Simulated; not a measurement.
# BN₂ (doublet): one geometry, many settings

Aim: run BN₂ (doublet) at one geometry under a spread of methods and options, and see what each costs and gives.

Computed with an electronic-structure code, Gaussian basis. Level: the settings change from run to run.

36 further runs of the same task are left out: 12 for a known fault of the program, 12 that didn't finish, 12 set aside as unsound or not needed.

**1. The system**

The geometry is a PBE0/def2-TZVP stationary point (not a proven minimum) of the parent state, kept for this charge and spin.

3 atoms, charge 0, spin multiplicity 2.

Atoms are counted from 1 here; the program's logs count them from 0.

Bond lengths: B1–N2 1.314 Å, N2–N3 1.170 Å. Angles: B1–N2–N3 180.0°.

**2. BCCD on UHF/def2-SVP**

in.yaml reads:

```yaml
crystal:
  periodic: [false, false, false]
  atoms:
    - {symbol: B, position_ang: [0.000000, 0.000000, 1.266000]}
    - {symbol: N, position_ang: [0.000000, 0.000000, -0.048200]}
    - {symbol: N, position_ang: [0.000000, 0.000000, -1.217800]}
basis:
  gaussian: {orbitals: def2-SVP}
magnetization: {spin_polarized: true, initial_magnetization: 1}
correlation: {method: bccd, electrons: outside_noble_gas}
```

Run with:

```sh
$ dft run in.yaml --threads 1 --pin off --events-out ev --progress --plain --max-ram 2393MiB
```

The program printed (excerpt; [...] marks lines left out):

```text
Functional definition: HF
  name "HF"
  cite "Fock, Z. Phys. 61, 126 (1930) doi:10.1007/BF01340294"
  parent pbe
[...]
428 factors; integrals over basis functions are off by at most 1.3e-3 eV
[...]
mean field -3628.43180110 eV, -133.3424092511 hartree, gradient 3.0e-6 eV, S^2 1.452884; 18 other end points of the search recorded, 0 dependent functions left out
determinant -3628.43180110 eV, -133.3424092511 hartree, with singles and doubles -3638.23709195 eV, -133.7027470436 hartree
determinant -3628.10744575 eV, -133.3304894116 hartree, with singles and doubles -3637.71599381 eV, -133.6835970402 hartree
determinant -3628.06279873 eV, -133.3288486639 hartree, with singles and doubles -3637.67348009 eV, -133.6820346897 hartree
determinant -3627.87727383 eV, -133.3220307499 hartree, with singles and doubles -3637.88353580 eV, -133.6897540947 hartree
determinant -3627.13225396 eV, -133.2946517744 hartree, with singles and doubles -3636.93077768 eV, -133.6547408794 hartree
determinant -3626.79372090 eV, -133.2822109141 hartree, with singles and doubles -3637.14539003 eV, -133.6626277381 hartree
determinant -3628.43180110 eV, -133.3424092511 hartree, with singles and doubles -3638.30366762 eV, -133.7051936543 hartree
determinant -3628.10744575 eV, -133.3304894116 hartree, with singles and doubles -3637.77645408 eV, -133.6858189138 hartree
determinant -3627.87727383 eV, -133.3220307499 hartree, with singles and doubles -3638.20324099 eV, -133.7015030438 hartree
3 core orbitals not correlated: weight in the atoms' cores, before any rotation towards them, 1.000 or more for the frozen orbitals, at most 0.000 for the correlated occupied ones
reference -3628.43180110 eV, -133.3424092511 hartree; 7, 6 occupied and 32, 33 virtual orbitals, 428 factors
second order -8.76803663 eV of doubles, -0.00000000 eV of singles
cycle   1  -9.85329201 eV  change    1.9e-2 eV  update   4.3e-2
[...]
cycle  32  -9.84966554 eV  change    6.2e-7 eV  update   2.9e-6
WARN: the results are in doubt because among natural orbitals full CI differs from the method by -0.095 eV
Total energy: -3638.28146665 eV, -133.7043777835 hartree
In doubt: among natural orbitals full CI differs from the method by -0.095 eV
```

It took 29 s on 1 thread of AMD EPYC, shared host.

From the report: ⟨S²⟩ of the determinant 1.453 (pure doublet: 0.75); correlation -9.8497 eV; largest double amplitude 0.10. The determinant is far from a pure spin state, so its energy mixes those of several spin states (harmless only where they are near-degenerate, as at dissociation). Mind the lines of doubt at the end of the log.

**3. MP2 on ROHF/STO-3G**

in.yaml reads:

```yaml
crystal:
  periodic: [false, false, false]
  atoms:
    - {symbol: B, position_ang: [0.000000, 0.000000, 1.266000]}
    - {symbol: N, position_ang: [0.000000, 0.000000, -0.048200]}
    - {symbol: N, position_ang: [0.000000, 0.000000, -1.217800]}
basis:
  gaussian: {orbitals: STO-3G}
magnetization: {spin_polarized: false, initial_magnetization: 1}
correlation: {method: mp2, electrons: all}
output: {forces: true}
```

Launched as before.

The program printed (excerpt; [...] marks lines left out):

```text
Functional definition: HF
  name "HF"
  cite "Fock, Z. Phys. 61, 126 (1930) doi:10.1007/BF01340294"
  parent pbe
[...]
199 factors; integrals over basis functions are off by at most 6.2e-5 eV
[...]
mean field -3582.79403978 eV, -131.6652524568 hartree, gradient 3.5e-6 eV, S^2 0.750000; 4 other end points of the search recorded, 0 dependent functions left out
[...]
unrestricted determinant -3583.34322379 eV, -131.6854345970 hartree, S^2 1.5654
reference -3582.79403978 eV, -131.6652524568 hartree; 10, 9 occupied and 5, 6 virtual orbitals, 199 factors
second order -3.85207172 eV of doubles, -0.02797730 eV of singles
[...]
Total energy: -3586.67408881 eV, -131.8078416286 hartree
Atom 0 at     0.000000     0.000000     1.266000 Å, force    -0.000000     0.000000     6.893328 eV/Å
Atom 1 at     0.000000     0.000000    -0.048200 Å, force     0.000000     0.000000     2.875273 eV/Å
Atom 2 at     0.000000     0.000000    -1.217800 Å, force    -0.000000    -0.000000    -9.768601 eV/Å
Dipole moment:     0.000000     0.000000    -0.234842 e Å
```

Wall time 0.52 s (1 thread of AMD EPYC, shared host).

**4. NEVPT2(3,5)/STO-3G**

in.yaml, as its differences from that of step 3:

```diff
@@ -9,3 +9,3 @@
 magnetization: {spin_polarized: false, initial_magnetization: 1}
-correlation: {method: mp2, electrons: all}
+correlation: {method: sc_nevpt2, electrons: outside_noble_gas, active_space: {window: {electrons: 3, orbitals: 5}}}
 output: {forces: true}
```

Launched as before.

The program printed (excerpt; [...] marks lines left out):

```text
Functional definition: HF
  name "HF"
  cite "Fock, Z. Phys. 61, 126 (1930) doi:10.1007/BF01340294"
  parent pbe
[...]
199 factors; integrals over basis functions are off by at most 6.2e-5 eV
[...]
mean field -3582.79403978 eV, -131.6652524568 hartree, gradient 3.5e-6 eV, S^2 0.750000; 4 other end points of the search recorded, 0 dependent functions left out
reference -3582.79403978 eV, -131.6652524568 hartree; 10, 9 occupied and 5, 6 virtual orbitals, 199 factors
state -3583.91430222 eV, -131.7064213424 hartree
state -3583.91430222 eV, -131.7064213424 hartree; corrected -3586.51191815 eV, -131.8018819668 hartree
state -3583.72905191 eV, -131.6996135190 hartree
state -3583.72905191 eV, -131.6996135190 hartree; corrected -3586.93209573 eV, -131.8173232081 hartree
state -3583.72905191 eV, -131.6996135190 hartree; corrected -3586.93209573 eV, -131.8173232081 hartree
the orbitals are reached from a further start. From the first start the search ends at -3583.91430222 eV, -131.7064213424 hartree
[...]
WARN: the results are in doubt because another end's mean lies 0.185 eV lower, and its corrected mean 0.420 eV higher
Total energy: -3586.93209573 eV, -131.8173232081 hartree
Atom 0 at     0.000000     0.000000     1.266000 Å, force     0.000000     0.000000     7.376248 eV/Å
Atom 1 at     0.000000     0.000000    -0.048200 Å, force    -0.000000    -0.000000     1.504836 eV/Å
Atom 2 at     0.000000     0.000000    -1.217800 Å, force     0.000000     0.000000    -8.881084 eV/Å
Dipole moment:    -0.000000    -0.000000    -0.164741 e Å
In doubt: another end's mean lies 0.185 eV lower, and its corrected mean 0.420 eV higher
```

Wall time 1.9 s (1 thread of AMD EPYC, shared host).

From the report: 24 determinants; active occupations 1.87, 1.00, 0.09, 0.04, 0.00. Mind the lines of doubt at the end of the log.

**5. MP2 on UHF/6-31G***

in.yaml reads:

```yaml
crystal:
  periodic: [false, false, false]
  atoms:
    - {symbol: B, position_ang: [0.000000, 0.000000, 1.266000]}
    - {symbol: N, position_ang: [0.000000, 0.000000, -0.048200]}
    - {symbol: N, position_ang: [0.000000, 0.000000, -1.217800]}
basis:
  gaussian: {orbitals: "6-31G*"}
magnetization: {spin_polarized: true, initial_magnetization: 1}
correlation: {method: mp2, electrons: outside_noble_gas}
accuracy: high
```

Launched as before.

The program printed (excerpt; [...] marks lines left out):

```text
Functional definition: HF
  name "HF"
  cite "Fock, Z. Phys. 61, 126 (1930) doi:10.1007/BF01340294"
  parent pbe
[...]
834 factors; integrals over basis functions are off by at most 3.0e-9 eV
[...]
mean field -3631.33035183 eV, -133.4489290257 hartree, gradient 3.7e-8 eV, S^2 1.443385; 15 other end points of the search recorded, 0 dependent functions left out
3 core orbitals not correlated: weight in the atoms' cores, before any rotation towards them, 1.000 or more for the frozen orbitals, at most 0.000 for the correlated occupied ones
reference -3631.33035183 eV, -133.4489290257 hartree; 7, 6 occupied and 35, 36 virtual orbitals, 834 factors
second order -8.88859013 eV of doubles, -0.00000000 eV of singles
Total energy: -3640.21894196 eV, -133.7755786881 hartree
```

Wall time 7.5 s (1 thread of AMD EPYC, shared host).

From the report: ⟨S²⟩ of the determinant 1.443 (pure doublet: 0.75). The determinant is far from a pure spin state, so its energy mixes those of several spin states (harmless only where they are near-degenerate, as at dissociation).

**6. CCSD(T) on ROHF/cc-pVDZ**

in.yaml reads:

```yaml
crystal:
  periodic: [false, false, false]
  atoms:
    - {symbol: B, position_ang: [0.000000, 0.000000, 1.266000]}
    - {symbol: N, position_ang: [0.000000, 0.000000, -0.048200]}
    - {symbol: N, position_ang: [0.000000, 0.000000, -1.217800]}
basis:
  gaussian: {orbitals: cc-pVDZ}
magnetization: {spin_polarized: false, initial_magnetization: 1}
correlation: {method: ccsd_t, electrons: outside_noble_gas}
accuracy: high
```

Launched as before.

The program printed (excerpt; [...] marks lines left out):

```text
Functional definition: HF
  name "HF"
  cite "Fock, Z. Phys. 61, 126 (1930) doi:10.1007/BF01340294"
  parent pbe
[...]
840 factors; integrals over basis functions are off by at most 3.2e-9 eV
[...]
mean field -3631.27912634 eV, -133.4470465235 hartree, gradient 2.2e-8 eV, S^2 0.750000; 9 other end points of the search recorded, 0 dependent functions left out
[...]
determinant -3631.27912634 eV, -133.4470465235 hartree, with singles and doubles -3641.64289268 eV, -133.8279079120 hartree
determinant -3629.86053509 eV, -133.3949142568 hartree, with singles and doubles -3640.14026103 eV, -133.7726872172 hartree
determinant -3624.93485920 eV, -133.2138990065 hartree, with singles and doubles -3635.48048562 eV, -133.6014436295 hartree
unrestricted determinant -3631.72009746 eV, -133.4632519134 hartree, S^2 1.4128
3 core orbitals not correlated: weight in the atoms' cores, before any rotation towards them, 1.000 or more for the frozen orbitals, at most 0.000 for the correlated occupied ones
reference -3631.27912634 eV, -133.4470465235 hartree; 7, 6 occupied and 32, 33 virtual orbitals, 840 factors
second order -9.59400741 eV of doubles, -0.11782385 eV of singles
cycle   1  -10.36354706 eV  change    2.2e-4 eV  update   1.5e-3
[...]
cycle  19  -10.36470197 eV  change   5.5e-10 eV  update  7.7e-10
perturbative correction -0.45079624 eV, -0.0165664561 hartree
Total energy: -3642.09462454 eV, -133.8445087516 hartree
```

Run time: 17 s. Hardware: 1 thread of AMD EPYC, shared host.

From the report: correlation -10.8155 eV; T1 0.030; largest double amplitude 0.09.

**7. CCSD(T) on UHF/cc-pVDZ**

in.yaml, as its differences from that of step 6:

```diff
@@ -8,4 +8,4 @@
   gaussian: {orbitals: cc-pVDZ}
-magnetization: {spin_polarized: false, initial_magnetization: 1}
-correlation: {method: ccsd_t, electrons: outside_noble_gas}
-accuracy: high
+magnetization: {spin_polarized: true, initial_magnetization: 1}
+hamiltonian: {pseudopotentials: {relativity: scalar}}
+correlation: {method: ccsd_t, electrons: all}
```

Launched as before.

The program printed (excerpt; [...] marks lines left out):

```text
Functional definition: HF
  name "HF"
  cite "Fock, Z. Phys. 61, 126 (1930) doi:10.1007/BF01340294"
  parent pbe
[...]
409 factors; integrals over basis functions are off by at most 1.0e-3 eV
[...]
mean field -3633.39598810 eV, -133.5248397586 hartree, gradient 2.3e-6 eV, S^2 1.411697; 17 other end points of the search recorded, 0 dependent functions left out
determinant -3633.39598810 eV, -133.5248397586 hartree, with singles and doubles -3643.38966845 eV, -133.8921007373 hartree
determinant -3632.96139744 eV, -133.5088688461 hartree, with singles and doubles -3642.73155398 eV, -133.8679154765 hartree
determinant -3632.89763101 eV, -133.5065254730 hartree, with singles and doubles -3642.68335622 eV, -133.8661442416 hartree
determinant -3632.77523648 eV, -133.5020275570 hartree, with singles and doubles -3642.91964296 eV, -133.8748276193 hartree
determinant -3631.98407908 eV, -133.4729530591 hartree, with singles and doubles -3641.94693613 eV, -133.8390813026 hartree
determinant -3631.68464700 eV, -133.4619491331 hartree, with singles and doubles -3642.16407613 eV, -133.8470610504 hartree
determinant -3633.39598810 eV, -133.5248397586 hartree, with singles and doubles -3643.46927614 eV, -133.8950262660 hartree
determinant -3632.77523648 eV, -133.5020275570 hartree, with singles and doubles -3643.36782608 eV, -133.8912980449 hartree
determinant -3633.19709885 eV, -133.5175307134 hartree, with singles and doubles -3643.48347276 eV, -133.8955479820 hartree
reference -3633.39598810 eV, -133.5248397586 hartree; 10, 9 occupied and 32, 33 virtual orbitals, 409 factors
second order -8.96714321 eV of doubles, -0.00000000 eV of singles
cycle   1  -10.07328373 eV  change    4.3e-6 eV  update   5.3e-6
[...]
cycle   3  -10.07326898 eV  change    2.5e-6 eV  update   2.8e-6
perturbative correction -0.43171868 eV, -0.0158653689 hartree
Total energy: -3643.90097577 eV, -133.9108909347 hartree
Relativity: scalar
```

Wall time 26 s (1 thread of AMD EPYC, shared host).

From the report: ⟨S²⟩ of the determinant 1.412 (pure doublet: 0.75); correlation -10.5050 eV; T1 0.066; largest double amplitude 0.09. The determinant is far from a pure spin state, so its energy mixes those of several spin states (harmless only where they are near-degenerate, as at dissociation).

**8. CCSD/STO-3G**

in.yaml reads:

```yaml
crystal:
  periodic: [false, false, false]
  atoms:
    - {symbol: B, position_ang: [0.000000, 0.000000, 1.266000]}
    - {symbol: N, position_ang: [0.000000, 0.000000, -0.048200]}
    - {symbol: N, position_ang: [0.000000, 0.000000, -1.217800]}
basis:
  gaussian: {orbitals: STO-3G}
magnetization: {spin_polarized: false, initial_magnetization: 1}
hamiltonian: {xc: {name: r2SCAN}}
correlation: {method: ccsd, electrons: all}
output: {forces: true}
```

Launched as before.

The program printed (excerpt; [...] marks lines left out):

```text
Functional definition: r2SCAN
  name "r2SCAN"
  cite "Furness, Kaplan, Ning, Perdew & Sun, J. Phys. Chem. Lett. 11, 8208 (2020) doi:10.1021/acs.jpclett.0c02405"
  cite "Furness, Kaplan, Ning, Perdew & Sun, J. Phys. Chem. Lett. 11, 9248 (2020) doi:10.1021/acs.jpclett.0c03077"
  parent r2scan
[...]
199 factors; integrals over basis functions are off by at most 6.2e-5 eV
[...]
mean field -3600.44397755 eV, -132.3138757066 hartree, gradient 8.5e-7 eV, S^2 0.750000; 11 other end points of the search recorded, 0 dependent functions left out
[...]
unrestricted determinant -3583.34322379 eV, -131.6854345970 hartree, S^2 1.5654
reference -3582.46781033 eV, -131.6532637459 hartree; 10, 9 occupied and 5, 6 virtual orbitals, 199 factors
second order -4.34744409 eV of doubles, -0.23706488 eV of singles
cycle   1  -4.60790592 eV  change   -2.6e-2 eV  update   9.3e-2
[...]
cycle  17  -5.06216892 eV  change   -2.4e-7 eV  update   9.7e-8
WARN: the results are in doubt because among natural orbitals full CI differs from the method by -0.139 eV
[...]
Total energy: -3587.52997925 eV, -131.8392950224 hartree
Atom 0 at     0.000000     0.000000     1.266000 Å, force    -0.000000    -0.000000     7.232719 eV/Å
Atom 1 at     0.000000     0.000000    -0.048200 Å, force    -0.000000     0.000000     2.067255 eV/Å
Atom 2 at     0.000000     0.000000    -1.217800 Å, force     0.000000     0.000000    -9.299973 eV/Å
Dipole moment:     0.000000    -0.000000    -0.206518 e Å
In doubt: among natural orbitals full CI differs from the method by -0.139 eV
```

It took 14 s on 1 thread of AMD EPYC, shared host.

From the report: correlation -5.0622 eV; T1 0.012; largest double amplitude 0.12. The orbitals are Kohn-Sham ones, so correlation energy and T1 don't compare with those on Hartree-Fock orbitals. The program marks this result as in doubt; its last lines say why.

**9. CISD/cc-pVDZ**

in.yaml reads:

```yaml
crystal:
  periodic: [false, false, false]
  atoms:
    - {symbol: B, position_ang: [0.000000, 0.000000, 1.266000]}
    - {symbol: N, position_ang: [0.000000, 0.000000, -0.048200]}
    - {symbol: N, position_ang: [0.000000, 0.000000, -1.217800]}
basis:
  gaussian: {orbitals: cc-pVDZ}
magnetization: {spin_polarized: false, initial_magnetization: 1}
correlation: {active_space: {ras: {orbitals: [9, 1, 32], electrons: 19, max_holes: 2, max_particles: 2}, fixed_orbitals: true}}
accuracy: high
scf: {lower_state_search: off}
```

The command is unchanged.

The program printed:

```text
Functional definition: HF
  name "HF"
  cite "Fock, Z. Phys. 61, 126 (1930) doi:10.1007/BF01340294"
  parent pbe
  exchange = exact_x
  correlation = 0
these checks for a lower state are left out or cut short: stability, starts, cluster_reference, orbital_swaps, neighbouring_geometries, increment
840 factors; integrals over basis functions are off by at most 3.2e-9 eV
mean field evaluation 1: about -3630.3047 eV, gradient 1.5e1 eV
mean field evaluation 2: about -3630.4083 eV, gradient 1.5e1 eV
mean field evaluation 4: about -3631.1950 eV, gradient 4.9e0 eV
mean field evaluation 8: about -3631.2724 eV, gradient 6.1e-1 eV
mean field evaluation 16: about -3631.2791 eV, gradient 1.9e-8 eV
mean field -3631.27912634 eV, -133.4470465235 hartree, gradient 2.2e-8 eV, S^2 0.750000; 0 other end points of the search recorded, 0 dependent functions left out
reference -3631.27912634 eV, -133.4470465235 hartree; 10, 9 occupied and 32, 33 virtual orbitals, 840 factors
state -3640.69849415 eV, -133.7932019061 hartree
Total energy: -3640.69849415 eV, -133.7932019061 hartree
Checks for a lower state left out: stability, starts, cluster_reference, orbital_swaps, neighbouring_geometries, increment
```

Run time: 29 s. Hardware: 1 thread of AMD EPYC, shared host.

From the report: 59,575 determinants.

**10. CISD/def2-mTZVP**

in.yaml reads:

```yaml
crystal:
  periodic: [false, false, false]
  atoms:
    - {symbol: B, position_ang: [0.000000, 0.000000, 1.266000]}
    - {symbol: N, position_ang: [0.000000, 0.000000, -0.048200]}
    - {symbol: N, position_ang: [0.000000, 0.000000, -1.217800]}
basis:
  gaussian: {orbitals: def2-mTZVP}
magnetization: {spin_polarized: false, initial_magnetization: 1}
correlation: {active_space: {ras: {orbitals: [9, 1, 47], electrons: 19, max_holes: 2, max_particles: 2}, fixed_orbitals: true}}
```

Launched as before.

The program printed:

```text
Functional definition: HF
  name "HF"
  cite "Fock, Z. Phys. 61, 126 (1930) doi:10.1007/BF01340294"
  parent pbe
  exchange = exact_x
  correlation = 0
483 factors; integrals over basis functions are off by at most 1.1e-3 eV
mean field evaluation 1: about -3631.0968 eV, gradient 1.7e1 eV
mean field evaluation 2: about -3631.1014 eV, gradient 1.7e1 eV
mean field evaluation 4: about -3631.9716 eV, gradient 5.4e0 eV
mean field evaluation 8: about -3632.0649 eV, gradient 2.2e-1 eV
mean field evaluation 16: about -3623.9496 eV, gradient 1.5e1 eV
mean field evaluation 32: about -3630.6161 eV, gradient 1.4e0 eV
mean field evaluation 64: about -3630.6377 eV, gradient 1.4e0 eV
mean field evaluation 96: about -3630.6243 eV, gradient 3.3e-4 eV
mean field evaluation 128: about -3632.0561 eV, gradient 5.3e-1 eV
mean field -3632.06629097 eV, -133.4759742903 hartree, gradient 2.5e-6 eV, S^2 0.750000; 10 other end points of the search recorded, 0 dependent functions left out
reference -3632.06629097 eV, -133.4759742903 hartree; 10, 9 occupied and 47, 48 virtual orbitals, 483 factors
state -3642.97721761 eV, -133.8769434486 hartree
Total energy: -3642.97721761 eV, -133.8769434486 hartree
```

Wall time 61 s (1 thread of AMD EPYC, shared host).

From the report: 136,798 determinants.

**11. The runs in one table**

Where basis and cores are those of an earlier RCCSDT(Q)/cc-pVDZ run (-3642.1649 eV), and the state is the same kind, the miss against it is given. † marks a result that the program doubts.

| level | correlated | functions | energy (eV) | from RCCSDT(Q) (meV) | time |
| --- | --- | --- | --- | --- | --- |
| BCCD on UHF/def2-SVP † | outside noble gas | 42 | -3638.2815 |  | 29 s |
| MP2 on ROHF/STO-3G | all | 15 | -3586.6741 |  | 0.52 s |
| NEVPT2(3,5)/STO-3G † | outside noble gas | 15 | -3586.9321 |  | 1.9 s |
| MP2 on UHF/6-31G* | outside noble gas | 45 | -3640.2189 |  | 7.5 s |
| CCSD(T) on ROHF/cc-pVDZ | outside noble gas | 42 | -3642.0946 | 70.3 | 17 s |
| CCSD(T) on UHF/cc-pVDZ (relativity set) | all | 42 | -3643.9010 |  | 26 s |
| CCSD/STO-3G (on r2SCAN orbitals) † | all | 15 | -3587.5300 |  | 14 s |
| CISD/cc-pVDZ | all | 42 | -3640.6985 |  | 29 s |
| CISD/def2-mTZVP | all | 57 | -3642.9772 |  | 61 s |

**12. Results**

| quantity | value |
| --- | --- |
| runs | 9 |
| quickest | MP2 on ROHF/STO-3G, 0.52 s |
| slowest | CISD/def2-mTZVP, 61 s |

In words: Total energies in different bases, with other cores or another treatment of relativity can't be set against each other. CISD/def2-mTZVP took 117 times as long as MP2 on ROHF/STO-3G; the jobs differ in more than the method.
